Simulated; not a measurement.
System: fcc Ca. Method: r²SCAN+rVV10 (PAW).

Numerical settings: plane-wave cutoff 560 eV, 18×18×18 k mesh, Fermi–Dirac smearing 0.05 eV, scalar-relativistic PAW data made under PBE.

Pressure at four volumes; x = ln(V/42.656 Å³). One pressure is withheld.

| V (Å³/atom) | x | P (GPa) |
|---|---|---|
| 40.097 | -0.0619 | ? |
| 40.950 | -0.0408 | 0.801 |
| 42.656 | 0.0000 | 0.005 |
| 45.215 | 0.0583 | -0.963 |

Problem. Pass a parabola P(x) through the three rows shown, estimate the bulk modulus and its pressure derivative near zero pressure, and predict the withheld pressure.

Solution. Slopes between the rows: (0.005 − (0.801))/(0.0000 − (-0.0408)) = -19.51 and (-0.963 − (0.005))/(0.0583 − (0.0000)) = -16.60 GPa. Their difference over the span 0.0991 is c = 2.91/0.0991 = 29.4 GPa, so P(x) = 0.801 + (-19.51)(x − (-0.0408)) + 29.4 (x − (-0.0408))(x − (0.0000)). At the middle row B = −dP/dx = −[-19.51 + 29.4 × 0.0408] = 18.3 GPa, and B′ = dB/dP = 2c/B = 3.2. At x = -0.0619 the parabola gives 1.251 GPa; the run gives 1.252 GPa. The Birch–Murnaghan fit to the energies at all volumes has B0 = 18.2 GPa and B′ = 3.2.

Measured, for comparison: bulk modulus 18.6 GPa (corrected for temperature and zero-point phonon effects, sources range from 15.9 to 18.7; as tabulated in Levämäki et al. (2014), arXiv:1402.3671). Computed less measured: bulk modulus -2.2 % (inside the range of the sources held).
